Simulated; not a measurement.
System: chalcopyrite ZnSnAs2. Method: r²SCAN+SOC (PAW).

Run with plane-wave cutoff 560 eV, 8×8×8 k mesh, Fermi–Dirac smearing 0.01 eV, PAW data made under PBE.

Cell (measured lattice):

```cif
data_As8Sn4Zn4
_chemical_formula_sum 'Zn4 Sn4 As8'
_space_group_name_H-M_alt 'I-42d'
_space_group_IT_number 122
_space_group_name_Hall 'I -4 2bw'
_cell_length_a 5.85000
_cell_length_b 5.85000
_cell_length_c 11.70000
_cell_angle_alpha 90.000
_cell_angle_beta 90.000
_cell_angle_gamma 90.000
loop_
_atom_site_label
_atom_site_type_symbol
_atom_site_symmetry_multiplicity
_atom_site_Wyckoff_symbol
_atom_site_fract_x
_atom_site_fract_y
_atom_site_fract_z
_atom_site_occupancy
Zn1 Zn 4 a 0.00000 0.00000 0.00000 1
Sn1 Sn 4 b 0.00000 0.00000 0.50000 1
As1 As 8 d 0.22439 0.25000 0.12500 1
```
(The calculation used a cell of 8 atoms; values per cell refer to that cell.)

Question: What does this level give for the band gap?

Answer: 
- band gap: 0.26 eV (direct)

Measured, for comparison: band gap 0.75 eV (temperature not stated, not corrected to a static lattice, direct or pseudo-direct at Γ, our sources range from 0.65 to 0.75; as tabulated in Ghosh et al. (2024), arXiv:2401.16805). Computed (rounded) less measured: band gap -0.49 eV (-0.39 eV to -0.49 eV over the range).

Note: cell and atoms aren't relaxed at this level (largest force component 0.12 eV/Å, pressure 0.6 GPa).

The computed numbers hold no vibrational or temperature effects.

The program is an electronic-structure code.
